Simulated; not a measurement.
# BNH₃ (quartet): one geometry, many settings at distance B1–H4 along a hydrogen transfer = 1.450 Å

Aim: run BNH₃ (quartet) at one geometry under a spread of methods and options, and see what each costs and gives.

Computed with an electronic-structure code, Gaussian basis. Level: the settings change from run to run.

16 further runs of the same task are left out: 8 for a known fault of the program, 4 that didn't finish, 4 set aside as unsound or not needed.

### Step 1. The geometry

The geometry derives from fragments relaxed apart (PBE0/def2-TZVP) and kept rigid, so it is no stationary point. A hydrogen atom is moved between rigid fragments.

5 atoms, charge 0, spin multiplicity 4.

Atoms are counted from 1 here; the program's logs count them from 0.

Bond lengths: B1–H2 1.193 Å, B1–H3 1.193 Å, B1–H4 1.450 Å. Angles: H2–B1–H3 120.0°, H2–B1–H4 120.0°, H3–B1–H4 120.0°.

### Step 2. BCCD on UHF/cc-pVDZ

in.yaml

```yaml
crystal:
  periodic: [false, false, false]
  atoms:
    - {symbol: B, position_ang: [-1.434029, 0.000000, 0.000000]}
    - {symbol: H, position_ang: [-2.030762, 1.033571, 0.000000]}
    - {symbol: H, position_ang: [-2.030762, -1.033571, 0.000000]}
    - {symbol: H, position_ang: [0.015971, 0.000000, 0.000000]}
    - {symbol: N, position_ang: [1.397971, 0.000000, 0.000000]}
basis:
  gaussian: {orbitals: cc-pVDZ}
magnetization: {spin_polarized: true, initial_magnetization: 3}
correlation: {method: bccd, electrons: outside_noble_gas}
```

Run with:

```
dft run in.yaml --threads 1 --pin off --events-out ev --progress --plain --max-ram 2393MiB
```

Standard output:

```text
Functional definition: HF
  name "HF"
  cite "Fock, Z. Phys. 61, 126 (1930) doi:10.1007/BF01340294"
  parent pbe
  exchange = exact_x
  correlation = 0
397 factors; integrals over basis functions are off by at most 1.2e-3 eV
mean field evaluation 1: about -2195.2902 eV, gradient 9.7e0 eV
mean field evaluation 2: about -2195.2903 eV, gradient 9.7e0 eV
mean field evaluation 4: about -2196.4447 eV, gradient 1.3e0 eV
mean field evaluation 8: about -2196.4751 eV, gradient 1.4e-3 eV
mean field evaluation 16: about -2196.4738 eV, gradient 1.4e-1 eV
mean field evaluation 32: about -2193.5678 eV, gradient 1.2e-4 eV
mean field -2196.47510592 eV, -80.7189713183 hartree, gradient 1.8e-6 eV, S^2 3.785874; 1 other end points of the search recorded, 0 dependent functions left out
determinant -2196.47510592 eV, -80.7189713183 hartree, with singles and doubles -2202.41234863 eV, -80.9371609636 hartree
determinant -2193.56778371 eV, -80.6121291978 hartree, with singles and doubles -2199.80980710 eV, -80.8415193264 hartree
2 core orbitals not correlated: weight in the atoms' cores, before any rotation towards them, 1.000 or more for the frozen orbitals, at most 0.000 for the correlated occupied ones
reference -2196.47510592 eV, -80.7189713183 hartree; 7, 4 occupied and 34, 37 virtual orbitals, 397 factors
second order -4.79420309 eV of doubles, -0.00000000 eV of singles
cycle   1  -5.93242708 eV  change    4.8e-3 eV  update   3.5e-3
cycle   2  -5.93163482 eV  change    7.9e-4 eV  update   1.3e-3
cycle   3  -5.93146789 eV  change    1.7e-4 eV  update   7.5e-4
cycle   4  -5.93188241 eV  change   -4.1e-4 eV  update   3.5e-4
cycle   5  -5.93197435 eV  change   -9.2e-5 eV  update   1.6e-4
cycle   6  -5.93194380 eV  change    3.1e-5 eV  update   5.6e-5
cycle   7  -5.93193784 eV  change    6.0e-6 eV  update   1.6e-5
cycle   8  -5.93193670 eV  change    1.1e-6 eV  update   5.4e-6
Total energy: -2202.40704262 eV, -80.9369659711 hartree
```

It took 1.4 s on 1 thread of Arm Neoverse V1, shared host.

From the report: ⟨S²⟩ of the determinant 3.786 (pure quartet: 3.75); correlation -5.9319 eV; largest double amplitude 0.05.

### Step 3. CASSCF(9,6)/6-31G*

in.yaml: that of step 2 with these lines changed.

```diff
@@ -9,4 +9,5 @@
 basis:
-  gaussian: {orbitals: cc-pVDZ}
-magnetization: {spin_polarized: true, initial_magnetization: 3}
-correlation: {method: bccd, electrons: outside_noble_gas}
+  gaussian: {orbitals: "6-31G*"}
+magnetization: {spin_polarized: false, initial_magnetization: 3}
+correlation: {active_space: {window: {electrons: 9, orbitals: 6}}}
+output: {forces: true}
```

The command is unchanged.

Standard output:

```text
Functional definition: HF
  name "HF"
  cite "Fock, Z. Phys. 61, 126 (1930) doi:10.1007/BF01340294"
  parent pbe
  exchange = exact_x
  correlation = 0
370 factors; integrals over basis functions are off by at most 1.1e-3 eV
mean field evaluation 1: about -2194.4168 eV, gradient 1.2e1 eV
mean field evaluation 2: about -2194.4176 eV, gradient 1.2e1 eV
mean field evaluation 4: about -2195.8124 eV, gradient 2.1e0 eV
mean field evaluation 8: about -2195.9468 eV, gradient 1.8e-1 eV
mean field -2195.94715156 eV, -80.6995693536 hartree, gradient 2.4e-6 eV, S^2 3.750000; 0 other end points of the search recorded, 0 dependent functions left out
reference -2195.94715156 eV, -80.6995693536 hartree; 9, 6 occupied and 27, 30 virtual orbitals, 370 factors
state -2195.94727821 eV, -80.6995740076 hartree
the calculation of the forces begins
Total energy: -2195.94727821 eV, -80.6995740076 hartree
Atom 0 at    -1.434029     0.000000     0.000000 Å, force     2.198684    -0.000000    -0.000000 eV/Å
Atom 1 at    -2.030762     1.033571     0.000000 Å, force     0.145592    -0.084981    -0.000000 eV/Å
Atom 2 at    -2.030762    -1.033571     0.000000 Å, force     0.145592     0.084981     0.000000 eV/Å
Atom 3 at     0.015971     0.000000     0.000000 Å, force    -5.547651     0.000000    -0.000000 eV/Å
Atom 4 at     1.397971     0.000000     0.000000 Å, force     3.057783    -0.000000     0.000000 eV/Å
Dipole moment:    -0.089866    -0.000000     0.000000 e Å
```

It took 0.42 s on 1 thread of Arm Neoverse V1, shared host.

From the report: 20 determinants; active occupations 2.00, 2.00, 2.00, 1.00, 1.00, 1.00.

### Step 4. CASSCF(5,8)/6-31G*

in.yaml: that of step 3 with these lines changed.

```diff
@@ -11,3 +11,2 @@
 magnetization: {spin_polarized: false, initial_magnetization: 3}
-correlation: {active_space: {window: {electrons: 9, orbitals: 6}}}
-output: {forces: true}
+correlation: {active_space: {window: {electrons: 5, orbitals: 8}}}
```

Same command.

Standard output:

```text
Functional definition: HF
  name "HF"
  cite "Fock, Z. Phys. 61, 126 (1930) doi:10.1007/BF01340294"
  parent pbe
  exchange = exact_x
  correlation = 0
370 factors; integrals over basis functions are off by at most 1.1e-3 eV
mean field evaluation 1: about -2194.4168 eV, gradient 1.2e1 eV
mean field evaluation 2: about -2194.4176 eV, gradient 1.2e1 eV
mean field evaluation 4: about -2195.8124 eV, gradient 2.1e0 eV
mean field evaluation 8: about -2195.9468 eV, gradient 1.8e-1 eV
mean field -2195.94715156 eV, -80.6995693536 hartree, gradient 2.4e-6 eV, S^2 3.750000; 0 other end points of the search recorded, 0 dependent functions left out
reference -2195.94715156 eV, -80.6995693536 hartree; 9, 6 occupied and 27, 30 virtual orbitals, 370 factors
state -2197.06511042 eV, -80.7406535836 hartree
Total energy: -2197.06511042 eV, -80.7406535836 hartree
```

Run time: 1.1 s. Hardware: 1 thread of Arm Neoverse V1, shared host.

From the report: 560 determinants; active occupations 1.96, 1.00, 1.00, 1.00, 0.03, 0.00, 0.00, 0.00.

### Step 5. CCSD(T) on UHF/cc-pVDZ

in.yaml: that of step 4 with these lines changed.

```diff
@@ -9,4 +9,6 @@
 basis:
-  gaussian: {orbitals: "6-31G*"}
-magnetization: {spin_polarized: false, initial_magnetization: 3}
-correlation: {active_space: {window: {electrons: 5, orbitals: 8}}}
+  gaussian: {orbitals: cc-pVDZ}
+magnetization: {spin_polarized: true, initial_magnetization: 3}
+hamiltonian: {pseudopotentials: {relativity: scalar}}
+correlation: {method: ccsd_t, electrons: valence}
+output: {forces: true}
```

Launched as before.

Standard output:

```text
Functional definition: HF
  name "HF"
  cite "Fock, Z. Phys. 61, 126 (1930) doi:10.1007/BF01340294"
  parent pbe
  exchange = exact_x
  correlation = 0
397 factors; integrals over basis functions are off by at most 1.2e-3 eV
mean field evaluation 1: about -2196.2199 eV, gradient 9.7e0 eV
mean field evaluation 2: about -2196.2200 eV, gradient 9.7e0 eV
mean field evaluation 4: about -2197.3746 eV, gradient 1.3e0 eV
mean field evaluation 8: about -2197.4050 eV, gradient 1.4e-3 eV
mean field evaluation 16: about -2197.4037 eV, gradient 1.4e-1 eV
mean field evaluation 32: about -2194.4970 eV, gradient 1.2e-4 eV
mean field -2197.40499744 eV, -80.7531442012 hartree, gradient 1.8e-6 eV, S^2 3.785859; 1 other end points of the search recorded, 0 dependent functions left out
determinant -2197.40499744 eV, -80.7531442012 hartree, with singles and doubles -2203.34201036 eV, -80.9713254018 hartree
determinant -2194.49695663 eV, -80.6462756728 hartree, with singles and doubles -2200.73832860 eV, -80.8756418620 hartree
2 core orbitals not correlated: weight in the atoms' cores, before any rotation towards them, 1.000 or more for the frozen orbitals, at most 0.000 for the correlated occupied ones
reference -2197.40499744 eV, -80.7531442012 hartree; 7, 4 occupied and 34, 37 virtual orbitals, 397 factors
second order -4.79391266 eV of doubles, -0.00000000 eV of singles
cycle   1  -5.93704173 eV  change   -2.9e-5 eV  update   8.1e-4
cycle   2  -5.93735048 eV  change   -3.1e-4 eV  update   5.6e-4
cycle   3  -5.93747292 eV  change   -1.2e-4 eV  update   2.6e-4
cycle   4  -5.93744633 eV  change    2.7e-5 eV  update   6.6e-5
cycle   5  -5.93749644 eV  change   -5.0e-5 eV  update   2.2e-5
cycle   6  -5.93754137 eV  change   -4.5e-5 eV  update   7.5e-6
cycle   7  -5.93755099 eV  change   -9.6e-6 eV  update   1.8e-6
cycle   8  -5.93755172 eV  change   -7.3e-7 eV  update   5.7e-7
perturbative correction -0.10300142 eV, -0.0037852324 hartree
the calculation of the forces begins
Total energy: -2203.44555058 eV, -80.9751304349 hartree
Relativity: scalar
Atom 0 at    -1.434029     0.000000     0.000000 Å, force     1.630756    -0.000000    -0.000000 eV/Å
Atom 1 at    -2.030762     1.033571     0.000000 Å, force    -0.088202     0.404080    -0.000000 eV/Å
Atom 2 at    -2.030762    -1.033571     0.000000 Å, force    -0.088202    -0.404080    -0.000000 eV/Å
Atom 3 at     0.015971     0.000000     0.000000 Å, force    -2.837601     0.000000    -0.000000 eV/Å
Atom 4 at     1.397971     0.000000     0.000000 Å, force     1.383248     0.000000    -0.000000 eV/Å
Dipole moment:    -0.123924    -0.000000     0.000000 e Å
```

Run time: 3.2 s. Hardware: 1 thread of Arm Neoverse V1, shared host.

From the report: ⟨S²⟩ of the determinant 3.786 (pure quartet: 3.75); correlation -6.0406 eV; T1 0.014; largest double amplitude 0.05.

### Step 6. The runs in one table

Where basis and cores are those of an earlier UCCSDT(Q)/cc-pVDZ run (-2202.5441 eV), and the state is the same kind, the miss against it is given.

```tsv
level	correlated	functions	energy (eV)	from UCCSDT(Q) (meV)	time
BCCD on UHF/cc-pVDZ	outside noble gas	43	-2202.4070	137.1	1.4 s
CASSCF(9,6)/6-31G*		36	-2195.9473		0.42 s
CASSCF(5,8)/6-31G*		36	-2197.0651		1.1 s
CCSD(T) on UHF/cc-pVDZ (relativity set)	valence	43	-2203.4456		3.2 s
```

### Step 7. What came out

| quantity | value |
| --- | --- |
| runs | 4 |
| quickest | CASSCF(9,6)/6-31G*, 0.42 s |
| slowest | CCSD(T) on UHF/cc-pVDZ (relativity set), 3.2 s |

What this shows: Total energies in different bases, with other cores or another treatment of relativity can't be set against each other. CCSD(T) on UHF/cc-pVDZ (relativity set) took 8 times as long as CASSCF(9,6)/6-31G*; the jobs differ in more than the method.
